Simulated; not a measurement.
According to PBEsol in a plane-wave PAW code, Ga₂Se₃ in the monoclinic phase (Cc; Pearson symbol mS20) relaxes to a = 6.650 Å, b = 11.650 Å, c = 6.637 Å, β = 108.9°. Ga on 4a has 4 nearest neighbours from 2.35 Å (tetrahedral); Ga on 4a has 4 nearest neighbours from 2.34 Å (tetrahedral); Se on 4a has 3 nearest neighbours from 2.45 Å (trigonal pyramidal); Se on 4a has 2 nearest neighbours from 2.34 Å (bent). Its formation energy from the elements is -0.56 eV/atom, with no fitted shifts.

It is gapped at this level: 1.08 eV (direct). The valence maximum lies at Γ and the conduction minimum at Γ. Gap from PBEsol with spin–orbit coupling: 1.03 eV. The electron mass is 0.11, 0.14, 0.14 mₑ (principal values). The hole mass is 0.11, 0.95, 2.2 mₑ (principal values).

An equation-of-state fit gives a bulk modulus of 33.1 GPa.

Measured, for comparison: gap (eV) 2.05 [compiled measured gap; temperature not stated; as given in Manish Kothakonda, Aaron D. Kaplan, Eric B. Isaacs et al., ACS Materials Au (2022), arXiv:2208.02841] against 1.08 (1.03 with spin–orbit coupling). The calculation is for a static lattice.

The first step of the workflow began from a Materials Project structure, measured or hypothetical; the Crystallography Open Database files this formula in space group No. 9, but the cells were not matched. Whether it is the stable phase at ambient conditions was not checked. The PBEsol relaxation kept the symmetry of its start; its stability against distortions is not shown here. The references are the lowest solids computed at this level, not always the standard phases. Spin–orbit coupling is left out wherever it is not named.

Potentials: the later of the program's two PAW sets.
